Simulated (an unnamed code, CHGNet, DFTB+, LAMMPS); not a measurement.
**Ladder of methods for the cohesive energy of bcc Fe**

Reference value: 4.32 eV/atom (measured, finite-temperature (and zero-point) corrections as in the cited sets; as tabulated in Jana et al. (2018), arXiv:1807.00350).

```csv
level (code),value (eV/atom),cell (Å³/atom),error (eV/atom)
ReaxFF Fe_O_C_H (LAMMPS),4.49,11.41,+0.17
GFN1-xTB (DFTB+),4.94,11.49,+0.62
CHGNet 0.3.0 (CHGNet),4.79,11.54,+0.47
LDA (unnamed code),6.45,10.40,+2.13
BLYP (unnamed code),4.01,11.86,-0.31
PBE (unnamed code),4.91,11.34,+0.59
PBEsol (unnamed code),5.67,10.83,+1.35
RPBE (unnamed code),4.29,11.71,-0.03
PBE-D3(BJ) (unnamed code),5.28,11.05,+0.96
r²SCAN (unnamed code),4.66,11.77,+0.34
HSE06 (unnamed code),3.39,12.34,-0.93
PBE0 (unnamed code),3.38,12.32,-0.94
```

Leaving aside ReaxFF Fe_O_C_H, GFN1-xTB, CHGNet 0.3.0, which can be fitted to such values or carry a doubt: The best agreement in this table is that of RPBE (-0.03 eV/atom). LDA (+2.13 eV/atom) lies farthest from it. Of these only RPBE lands within 0.3 eV/atom. LDA's large miss is its well-known overbinding.

Spin-polarised runs: LDA (parallel moments), BLYP (parallel moments), PBE (parallel moments), PBEsol (parallel moments), RPBE (parallel moments), PBE-D3(BJ) (parallel moments), r²SCAN (parallel moments), HSE06 (parallel moments), PBE0 (parallel moments). GFN1-xTB: the free atoms are run in the same model without spin. GFN1-xTB: the method was fitted mainly to molecules. CHGNet 0.3.0: free atoms can lie outside what these potentials were trained on. CHGNet 0.3.0: the energies of CHGNet 0.3.0 hold corrections fitted to measured formation enthalpies. HSE06, PBE0: the free atom's electronic state is in doubt. Each level is taken at its own relaxed cell. Cutoffs and k meshes differ between the levels. The unnamed code's density-functional and Hartree–Fock values are scalar-relativistic unless marked +SOC, with PAW data made under PBE.

Empirical potentials (ReaxFF Fe_O_C_H) are fitted to chosen data, which need not cover the solid at hand: agreement can be built in, and what lay outside the fit can be far off. Machine-learned potentials (CHGNet 0.3.0) are trained on DFT data, which may include these solids.

Differences are worked out from the printed values.

The unnamed code is a program for electronic structure.
